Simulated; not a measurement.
**O²⁺ in [He] 2s2 2p2: an all-electron calculation**

Wanted: eigenvalues, radial structure and energy terms of the oxygen ion O2+.

Program: a radial shooting solver on a logarithmic mesh, Libxc functionals. Level of theory: non-relativistic Kohn-Sham, SOGGA, spin-unpolarised, spherical densities, point nucleus. These are calculated values, not measurements, unless marked.

### 1 The system

| Quantity | Value |
| --- | --- |
| element | oxygen (Z = 8) |
| charge | +2 |
| electrons | 6 |
| configuration | [He] 2s2 2p2 |

Outer shells as boxes (Hund's rule):

O²⁺
```
[He] core
2s [↑↓]
2p [↑ ][↑ ][  ]
```

In the logs a row gives level, spin channel, occupation and eigenvalue; Etot, Ekin, Encl (electron-nucleus), Eh (Hartree) and Exc are energies, all in hartree; err is the last residual, it the number of iterations.

### 2 The run

Input:

```text
Z 8
configuration [He] 2s2 2p2 3s0 3p0
relativity non-relativistic
functional sogga,pbe
spin unpolarised
nucleus point
```

The program printed:

```text
1s      1   2.0000         -20.39906244
2s      1   2.0000          -2.13010937
2p      1   2.0000          -1.57952611
3s      1   0.0000          -0.52013320
3p      1   0.0000          -0.40637166
Etot -72.8176659116273
Ekin 72.66467385827433
Encl -165.18822784845324
Eh 26.68021989719852
Exc -6.9743318186469025
err 3.196285239025962e-10
it 13
```

### 3 Radial structure

From the orbitals of this run (lengths in bohr):

```tsv
level	occupation	energy (eV)	<r>	outermost maximum (interpolated)	90 % within	nodes
1s	2	-555.09	0.1999	0.130	0.358	0
2s	2	-57.963	1.032	0.834	1.62	1
2p	2	-42.981	1.003	0.745	1.67	0
```

The radial density on a logarithmic grid:

```tsv
r (bohr)	4πr²ρ (e/bohr)
0.00696	0.1716
0.00944	0.3030
0.0128	0.5274
0.0173	0.9008
0.0233	1.480
0.0316	2.382
0.0428	3.659
0.0580	5.279
0.0786	7.001
0.107	8.293
0.144	8.458
0.196	7.113
0.265	4.824
0.359	3.053
0.487	2.878
0.660	3.695
0.895	3.822
1.21	2.596
1.64	1.049
2.23	0.2276
3.02	0.02258
```

Radial Coulomb (F) and exchange (G) integrals, eV:

```tsv
integral	shells	value
F0	2p, 2p	24.876
F2	2p, 2p	11.487
F0	2p, 2s	24.266
G1	2p, 2s	14.763
F0	2p, 1s	34.997
G1	2p, 1s	4.250
F0	2s, 2s	23.911
F0	2s, 1s	33.705
G0	2s, 1s	2.651
F0	1s, 1s	128.28
```

X-ray form factor f at sin θ/λ (1/Å): 0.05: 5.91, 0.15: 5.24, 0.25: 4.25, 0.4: 2.91, 0.6: 1.94, 1: 1.38, 1.5: 1.00.

### 4 Results

| quantity | value |
| --- | --- |
| total energy | -72.81767 hartree |
| exchange-correlation share of it | 9.58 % |
| −T/E | 0.9979 |
| highest occupied level | 2p, -42.981 eV |
| most extended occupied level | 2s, <r> = 1.03 bohr |
| radius at density 0.001 e/bohr³ | 2.58 bohr |
| maxima of the radial density | 2 |
| ionisation energy, NIST | 54.936 (semi-emp.) eV |

2 principal shells are occupied and 2 maxima appear in the radial density. −T/E = 0.9979, near the virial value of 1. Minus the highest eigenvalue, 42.981 eV, is 78 % of the tabulated ionisation energy (54.936 eV); the potential of a semilocal functional falls off too fast, so its top eigenvalue is too shallow. Spin polarisation and multiplet splitting are left out.

The run behind this took 0.06 s (wall time) on one thread (processor not recorded).
